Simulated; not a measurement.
**Cu, first-principles data**

Cu:
Space group Fm-3m (No. 225); a = b = c = 3.563 Å, α = β = γ = 90.00°

```csv
atom,site,symmetry,x,y,z
Cu,4a,m-3m,0.0000,0.0000,0.0000
```
(The calculation used a cell of 1 atom; values per cell refer to that cell.)

Space group Fm-3m (No. 225), fcc (Cu type); conventional cell a = b = c = 3.563 Å, α = β = γ = 90.00°.

Method: plane-wave PAW PBEsol. Structure relaxed to zero pressure with the same functional. Other levels are named where they apply.

### Cell and energy

```json
{
  "volume_per_atom": "11.31 Å³",
  "density": "9.33 g/cm³"
}
```

### Electronic structure

```json
{
  "electronic_character": "metallic (no gap)",
  "Density of states at the Fermi level": "0.30 states/eV per atom (mean over ±0.08 eV)"
}
```

### Mechanics

```json
{
 "Bulk modulus (Birch–Murnaghan fit)": "168 GPa",
 "Pressure derivative B′": "5.0",
 "Elastic constants (relaxed ions, GPa)": "C11 = 210, C12 = 147, C44 = 93.8",
 "mechanical_stability": "stable (all eigenvalues of C positive)",
 "hill_bulk_and_shear_moduli": "168 and 60.3 GPa",
 "Young's modulus": "162 GPa",
 "Poisson's ratio": "0.34",
 "debye_temperature_from_the_elastic_constants": "379 K"
}
```

Measured values beside these (the calculation is for a static lattice, so differences also hold thermal and zero-point effects unless the basis says static lattice):

| quantity | measured | PBEsol | basis and source |
|---|---|---|---|
| a (Å) | 3.595 | 3.563 | static lattice; 0 K; as given in Gábor I. Csonka, John P. Perdew, Adrienn Ruzsinszky et al., Physical Review B (2009), arXiv:0903.4037 |
| B₀ (GPa) | 144 | 168 | static lattice; 0 K; 0 K value with the zero-point phonon effect removed; as given in Daniel Mejia-Rodriguez, S. B. Trickey, Physical review. B. (2018), arXiv:1807.09216 |
| C11 (GPa) | 176 | 210 | 0 K or low temperature; 0 K; extrapolated to 0 K; zero-point effects included; as given in Cristiano Malica, Andrea Dal Corso, Journal of Physics Condensed Matter (2021), arXiv:2109.00459 |
| C12 (GPa) | 125 | 147 | 0 K or low temperature; 0 K; extrapolated to 0 K; zero-point effects included; as given in Cristiano Malica, Andrea Dal Corso, Journal of Physics Condensed Matter (2021), arXiv:2109.00459 |
| C44 (GPa) | 81.8 | 93.8 | 0 K or low temperature; 0 K; extrapolated to 0 K; zero-point effects included; as given in Cristiano Malica, Andrea Dal Corso, Journal of Physics Condensed Matter (2021), arXiv:2109.00459 |

The PBEsol relaxation kept the symmetry of its start. No spin polarisation was allowed. As this level gives no gap, shear constants depend on the k-mesh and smearing (Fermi–Dirac, 0.1 eV here).

Potentials: the earlier of the program's two PAW sets. The files were generated under PBE; for other functionals the program regenerates the frozen cores, and for LDA and PBEsol the local potential too.
